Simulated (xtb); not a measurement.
xtb input (GFN2-xTB):

```bash
xtb mol.xyz --gfn 2 --sp --chrg 0 --uhf 1
```
mol.xyz:
```
8

C      0.06772882     1.33677652    -0.58076859
S     -0.20351480     0.11041718     0.56938539
C      0.24338008    -1.37270681    -0.36653509
H      0.55259827     1.12781644    -1.52160068
H     -0.15162162     2.35061391    -0.28599237
H      0.11271911    -2.22427414     0.29855508
H     -0.40799579    -1.48486538    -1.23221886
H      1.28388336    -1.32038413    -0.68508729
```

Output:

```
-----------------------------------------------------------
     |                   =====================                   |
     |                           x T B                           |
     |                   =====================                   |
     |                         S. Grimme                         |
     |          Mulliken Center for Theoretical Chemistry        |
     |                    University of Bonn                     |
      -----------------------------------------------------------

   xtb is free software: you can redistribute it and/or modify it under
   the terms of the GNU Lesser General Public License as published by
   the Free Software Foundation, either version 3 of the License, or
   (at your option) any later version.

   xtb is distributed in the hope that it will be useful,
   but WITHOUT ANY WARRANTY; without even the implied warranty of
   MERCHANTABILITY or FITNESS FOR A PARTICULAR PURPOSE.  See the
   GNU Lesser General Public License for more details.

   Cite this work as:
   * C. Bannwarth, E. Caldeweyher, S. Ehlert, A. Hansen, P. Pracht,
     J. Seibert, S. Spicher, S. Grimme, WIREs Comput. Mol. Sci., 2020, 11,
     e01493. DOI: 10.1002/wcms.1493

   for GFN2-xTB:
   * C. Bannwarth, S. Ehlert and S. Grimme., J. Chem. Theory Comput., 2019,
     15, 1652-1671. DOI: 10.1021/acs.jctc.8b01176
   for GFN1-xTB:
   * S. Grimme, C. Bannwarth, P. Shushkov, J. Chem. Theory Comput., 2017,
     13, 1989-2009. DOI: 10.1021/acs.jctc.7b00118
   for GFN0-xTB:
   * P. Pracht, E. Caldeweyher, S. Ehlert, S. Grimme, ChemRxiv, 2019, preprint.
     DOI: 10.26434/chemrxiv.8326202.v1
   for GFN-FF:
   * S. Spicher and S. Grimme, Angew. Chem. Int. Ed., 2020, 59, 15665-15673.
     DOI: 10.1002/anie.202004239

   for ALPB and GBSA implicit solvation:
   * S. Ehlert, M. Stahn, S. Spicher, S. Grimme, J. Chem. Theory Comput.,
     2021, 17, 4250-4261. DOI: 10.1021/acs.jctc.1c00471

   for ddCOSMO and CPCM-X implicit solvation:
   * M. Stahn, S. Ehlert, S. Grimme, J. Phys. Chem. A,
     2023, XX, XXXX-XXXX. DOI: 10.1021/acs.jpca.3c04382

   for DFT-D4:
   * E. Caldeweyher, C. Bannwarth and S. Grimme, J. Chem. Phys., 2017,
     147, 034112. DOI: 10.1063/1.4993215
   * E. Caldeweyher, S. Ehlert, A. Hansen, H. Neugebauer, S. Spicher,
     C. Bannwarth and S. Grimme, J. Chem. Phys., 2019, 150, 154122.
     DOI: 10.1063/1.5090222
   * E. Caldeweyher, J.-M. Mewes, S. Ehlert and S. Grimme, Phys. Chem. Chem. Phys.
     2020, 22, 8499-8512. DOI: 10.1039/D0CP00502A

   for sTDA-xTB:
   * S. Grimme and C. Bannwarth, J. Chem. Phys., 2016, 145, 054103.
     DOI: 10.1063/1.4959605

   in the mass-spec context:
   * V. Asgeirsson, C. Bauer and S. Grimme, Chem. Sci., 2017, 8, 4879.
[...]
 classical contributions        ...        0 min,  0.000 sec (  0.600%)
 integral evaluation            ...        0 min,  0.001 sec ( 12.451%)
 iterations                     ...        0 min,  0.003 sec ( 57.940%)
 molecular gradient             ...        0 min,  0.001 sec ( 21.517%)
 printout                       ...        0 min,  0.000 sec (  3.540%)

         :::::::::::::::::::::::::::::::::::::::::::::::::::::
         ::                     SUMMARY                     ::
         :::::::::::::::::::::::::::::::::::::::::::::::::::::
         :: total energy              -9.989327854305 Eh    ::
         :: gradient norm              0.014149691841 Eh/a0 ::
         :: HOMO-LUMO gap              2.702895904053 eV    ::
         ::.................................................::
         :: SCC energy               -10.100852221564 Eh    ::
         :: -> isotropic ES            0.003033748380 Eh    ::
         :: -> anisotropic ES          0.001708548443 Eh    ::
         :: -> anisotropic XC          0.007740467693 Eh    ::
         :: -> dispersion             -0.003466968670 Eh    ::
         :: repulsion energy           0.111524367259 Eh    ::
         :: add. restraining           0.000000000000 Eh    ::
         :: total charge              -0.000000000000 e     ::
         :::::::::::::::::::::::::::::::::::::::::::::::::::::

           -------------------------------------------------
          |                Property Printout                |
           -------------------------------------------------

    * Orbital Energies and Occupations

         #    Occupation            Energy/Eh            Energy/eV
      -------------------------------------------------------------
         1        2.0000           -0.7183138             -19.5463
         2        2.0000           -0.6122895             -16.6612
         3        2.0000           -0.5642825             -15.3549
         4        2.0000           -0.5087792             -13.8446
         5        2.0000           -0.5086515             -13.8411
         6        2.0000           -0.4992830             -13.5862
         7        2.0000           -0.4585301             -12.4772
         8        2.0000           -0.4458487             -12.1322
         9        2.0000           -0.4054938             -11.0340
        10        1.0000           -0.2912597              -7.9256 (HOMO)
        11                         -0.1919301              -5.2227 (LUMO)
        12                         -0.1209860              -3.2922
        13                          0.0003619               0.0098
        14                          0.0044658               0.1215
Note: The following floating-point exceptions are signalling: IEEE_UNDERFLOW_FLAG IEEE_DENORMAL
normal termination of xtb
        15                          0.0448813               1.2213
        16                          0.1284476               3.4952
        17                          0.1674997               4.5579
        18                          0.2046472               5.5687
        19                          0.2169994               5.9049
        20                          0.2507601               6.8235
        21                          0.3393811               9.2350
        22                          0.5457023              14.8493
      -------------------------------------------------------------
                  HL-Gap            0.0993296 Eh            2.7029 eV
             Fermi-level           -0.2949858 Eh           -8.0270 eV

     #   Z          covCN         q      C6AA      α(0)
     1   6 C        2.826    -0.109    30.747     9.086
     2  16 S        1.945    -0.081   144.419    20.226
     3   6 C        3.744    -0.059    21.701     6.645
     4   1 H        0.926     0.032     2.556     2.500
     5   1 H        0.926     0.037     2.492     2.469
     6   1 H        0.925     0.061     2.187     2.312
     7   1 H        0.925     0.060     2.202     2.320
     8   1 H        0.925     0.059     2.213     2.326

 Mol. C6AA /au·bohr⁶  :        888.068155
 Mol. C8AA /au·bohr⁸  :      27301.867019
 Mol. α(0) /au        :         47.885872

Wiberg/Mayer (AO) data.
largest (>0.10) Wiberg bond orders for each atom

 ---------------------------------------------------------------------------
     #   Z sym  total        # sym  WBO       # sym  WBO       # sym  WBO
 ---------------------------------------------------------------------------
     1   6 C    3.440 --     2 S    1.455     5 H    0.979     4 H    0.979
     2  16 S    2.510 --     1 C    1.455     3 C    1.008
     3   6 C    3.978 --     2 S    1.008     6 H    0.983     8 H    0.981
                             7 H    0.981
     4   1 H    0.999 --     1 C    0.979
     5   1 H    0.999 --     1 C    0.979
     6   1 H    0.996 --     3 C    0.983
     7   1 H    0.996 --     3 C    0.981
     8   1 H    0.997 --     3 C    0.981
 ---------------------------------------------------------------------------

Topologies differ in total number of bonds
Writing topology from bond orders to xtbtopo.mol

molecular dipole:
                 x           y           z       tot (Debye)
 q only:        0.123      -0.480      -0.220
   full:        0.271      -0.521      -0.541       2.030
molecular quadrupole (traceless):
                xx          xy          yy          xz          yz          zz
 q only:       -0.683      -0.324       1.263      -0.140       0.495      -0.580
  q+dip:       -0.586      -0.161       1.555      -0.168       0.208      -0.968
   full:       -0.943      -0.278       2.076      -0.208       0.391      -1.133

           -------------------------------------------------
          | TOTAL ENERGY               -9.989327854305 Eh   |
          | GRADIENT NORM               0.014149691841 Eh/α |
          | HOMO-LUMO GAP               2.702895904053 eV   |
           -------------------------------------------------

------------------------------------------------------------------------
------------------------------------------------------------------------
 total:
 SCF:
```
